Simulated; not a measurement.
Chalcopyrite AgAlSe2, treated with r²SCAN+rVV10 (PAW).

Numerical settings: plane-wave cutoff 560 eV, 8×8×8 k mesh, Fermi–Dirac smearing 0.01 eV, no spin polarisation, scalar-relativistic PAW data made under PBE.

Cell (relaxed at this level):

```xyz
8
Lattice="-2.9892 2.9892 5.4313 2.9892 -2.9892 5.4313 2.9892 2.9892 -5.4313" Properties=species:S:1:pos:R:3 pbc="T T T"
Al     0.0000     0.0000     5.4313
Al     2.9892     0.0000     2.7157
Ag     0.0000     0.0000     0.0000
Ag     0.0000     2.9892     2.7157
Se     1.2782     1.4946     6.7892
Se     1.4946    -1.2782     4.0735
Se     1.7110     1.4946     1.3578
Se     1.4946     4.2674    -1.3578
```

**Question.** Give the computed bulk modulus, band gap and pressure derivative B′ of the bulk modulus.

**Answer.** 
- bulk modulus: 61.8 GPa
- band gap: 1.77 eV
- pressure derivative B′ of the bulk modulus: 4.6

Measured, for comparison: band gap 2.55 eV (temperature not stated, not corrected to a static lattice, direct or pseudo-direct at Γ; as tabulated in Ghosh et al. (2024), arXiv:2401.16805).

Note: the bulk modulus comes from volumes at which shape and atoms were relaxed.

Spin–orbit coupling is not included.

Static lattice: no zero-point or thermal effects.

Cost on a shared machine: around 60 core-minutes (rough).
